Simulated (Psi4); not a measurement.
# HNC (hydrogen isocyanide) at wB97X/aug-cc-pVTZ

Aim: the vertical ionisation energy of HNC (hydrogen isocyanide) at wB97X/aug-cc-pVTZ, from 2 runs. 

The results are computed with Psi4 1.11.

**What was measured.**

From NIST CCCBDB, for the gas: dipole moment 3.05 D.

The results are compared with them further down.

## Step 1: Starting point

HNC: 3 atoms, total charge 0, spin state singlet. As SMILES, `[C-]#[NH+]`. The coordinates come from a PBE0-D4/def2-TZVP relaxation.

Bond lengths: C1–N2 1.163 Å, N2–H3 0.997 Å. Angles: C1–N2–H3 180.0°.

## Step 2: Energy and gradient at wB97X/aug-cc-pVTZ

The input, chn.inp:

```
memory 2200 MB

molecule geom {
  0 1
  C     -1.17818755     1.66961083    -0.45644445
  N      0.05935630    -0.08328023     0.02305466
  H      1.11883125    -1.58633060     0.43338979
  units bohr
  symmetry c1
  no_reorient
  no_com
}

set globals {
  basis                aug-cc-pVTZ
  puream               true
  e_convergence        1e-09
  d_convergence        1e-08
  scf_type             pk
  dft_radial_points    99
  dft_spherical_points 590
}

E, wfn = gradient("wb97x", return_wfn=True)
oeprop(wfn, "MAYER_INDICES", "QUADRUPOLE", "DIPOLE")
```

On the command line:

```sh
psi4 chn.inp chn.out -n 1
```

chn.out:

```text
[...]
  Running in c1 symmetry.
[...]
  Nuclear repulsion =   24.287414512054749
[...]
  Multiplicity = 1
[...]
  Nalpha       = 7
  Nbeta        = 7
[...]
    Number of basis functions: 115
[...]
   @RKS iter   1:   -93.33448378276223   -7.13076e-01   3.86736e-03 ADIIS/DIIS
[...]
   @RKS iter   9:   -93.40944304204484   -5.19265e-11   7.36246e-09 DIIS
[...]
    Orbital Energies [Eh]
    ---------------------
    Doubly Occupied:
       1A    -14.440209     2A    -10.316994     3A     -1.084718
       4A     -0.787629     5A     -0.495290     6A     -0.495290
       7A     -0.435400
[...]
  @RKS Final Energy:   -93.40944304204484
   => Energetics <=
    Nuclear Repulsion Energy =             24.2874145120547489
    One-Electron Energy =                -173.3905195058902109
    Two-Electron Energy =                  64.5203801778957029
    DFT Exchange-Correlation Energy =      -8.8267182261050792
    Empirical Dispersion Energy =           0.0000000000000000
    VV10 Nonlocal Energy =                  0.0000000000000000
    Total Energy =                        -93.4094430420448418
[...]
  -Total Gradient:
     Atom            X                  Y                   Z
    ------   -----------------  -----------------  -----------------
       1       -0.001422777521     0.002000495074    -0.000552320058
       2        0.000711320343    -0.000973888111     0.000278001477
       3        0.000726569974    -0.001047972591     0.000280177074
[...]
 Multipole Moments:
 ------------------------------------------------------------------------------------
     Multipole            Electronic (a.u.)      Nuclear  (a.u.)        Total (a.u.)
 ------------------------------------------------------------------------------------
 L = 1.  Multiply by 2.5417464519 to convert [e a0] to [Debye]
 Dipole X            :          6.2183524           -5.5348000            0.6835525
 Dipole Y            :         -8.8175485            7.8483728           -0.9691757
 Dipole Z            :          2.4086745           -2.1438943            0.2647802
 Magnitude           :                                                    1.2151766
 L = 2.  Multiply by 1.3450342976 to convert [e a0^2] to [Debye ang]
 Quadrupole XX       :        -18.7422904            9.6052010           -9.1370895
 Quadrupole XY       :         13.8189149          -13.6121269            0.2067880
[...]
```

It took 32 s on 1 thread of Intel Xeon Platinum 8488C (Sapphire Rapids), shared host; peak memory 0.91 GiB.

## Step 3: The doublet cation at the same level

The input, job.inp:

```
memory 2200 mb

molecule molecule1 {
  1 2
  C     -0.623470     0.883520    -0.241540
  N      0.031410    -0.044070     0.012200
  H      0.592060    -0.839450     0.229340
  symmetry c1
}

set basis aug-cc-pVTZ
set reference uks
set puream true
set e_convergence 1e-09
set d_convergence 1e-08
set scf_type pk
set dft_radial_points 99
set dft_spherical_points 590
set maxiter 100

energy_value, wavefunction = gradient('wb97x', return_wfn=True)
oeprop(wavefunction, 'LOWDIN_CHARGES', 'QUADRUPOLE', 'WIBERG_LOWDIN_INDICES', title='WB97X')
```

On the command line:

```sh
psi4 job.inp job.out -n 1
```

job.out, cut to the lines that bear on the results:

```text
[...]
  Running in c1 symmetry.
[...]
  Nuclear repulsion =   24.287414571477516
[...]
  Multiplicity = 2
[...]
  Nalpha       = 7
  Nbeta        = 6
[...]
    Number of basis functions: 115
[...]
   @UKS iter   1:   -92.86836036001178   -2.46952e-01   4.05992e-03 DIIS/ADIIS
[...]
   @UKS iter  11:   -92.96141496004222   -7.22196e-11   7.75987e-09 DIIS
[...]
   @S^2 Observed:                7.880471793E-01
[...]
  @UKS Final Energy:   -92.96141496004222
   => Energetics <=
    Nuclear Repulsion Energy =             24.2874145714775160
    One-Electron Energy =                -168.2399547671039670
    Two-Electron Energy =                  59.6583136903412310
    DFT Exchange-Correlation Energy =      -8.6671884547569924
    Empirical Dispersion Energy =           0.0000000000000000
    VV10 Nonlocal Energy =                  0.0000000000000000
    Total Energy =                        -92.9614149600422195
  UHF NO Occupations:
  HONO-2 :    5  A 1.9905283
  HONO-1 :    6  A 1.9905283
[...]
  -Total Gradient:
     Atom            X                  Y                   Z
    ------   -----------------  -----------------  -----------------
       1       -0.049889350280     0.066242350119     0.000000000000
       2        0.062071835667    -0.082426394605    -0.000000000000
       3       -0.012175757362     0.016175119740    -0.000000000000
[...]
 Multipole Moments:
 ------------------------------------------------------------------------------------
     Multipole            Electronic (a.u.)      Nuclear  (a.u.)        Total (a.u.)
 ------------------------------------------------------------------------------------
 L = 1.  Multiply by 2.5417464519 to convert [e a0] to [Debye]
 Dipole X            :         -0.7180685            0.8312849            0.1132164
 Dipole Y            :          0.9541598           -1.1052905           -0.1511307
 Dipole Z            :          0.0000000            0.0000000            0.0000000
 Magnitude           :                                                    0.1888344
 L = 2.  Multiply by 1.3450342976 to convert [e a0^2] to [Debye ang]
 Quadrupole XX       :        -13.4431898            8.5188748           -4.9243150
 Quadrupole XY       :          8.5299187          -11.3187695           -2.7888507
[...]
```

It took 59 s on 1 thread of Intel Xeon Platinum 8488C (Sapphire Rapids), shared host; peak memory 0.92 GiB.

## Step 4: Outcome

Level: wB97X/aug-cc-pVTZ.

| quantity | value |
| --- | --- |
| singlet HNC: total energy | -93.40944 Eh |
| singlet HNC: dipole moment | 3.09 D |
| singlet HNC: HOMO energy | -11.85 eV |
| singlet HNC: LUMO energy | 0.80 eV |
| singlet HNC: HOMO–LUMO gap | 12.65 eV |
| singlet HNC: largest force on an atom | 0.129 eV/Å |
| doublet cation: total energy | -92.96141 Eh |
| doublet cation: HOMO energy (highest over α and β) | -22.60 eV |
| doublet cation: LUMO energy (lowest over α and β) | -13.35 eV |
| doublet cation: ⟨S²⟩ | 0.788 |
| doublet cation: largest force on an atom | 5.306 eV/Å |
| vertical ionisation energy (to the doublet cation) | 12.191 eV |

What this shows: The vertical ionisation energy comes to 12.19 eV (281 kcal/mol). The negative HOMO energy of the first species, 11.85 eV, lies 0.34 eV below that difference. At wB97X/aug-cc-pVTZ: The measured dipole moment is 3.05 D (NIST CCCBDB); the computed value is 0.04 D (1.3 %) too high.
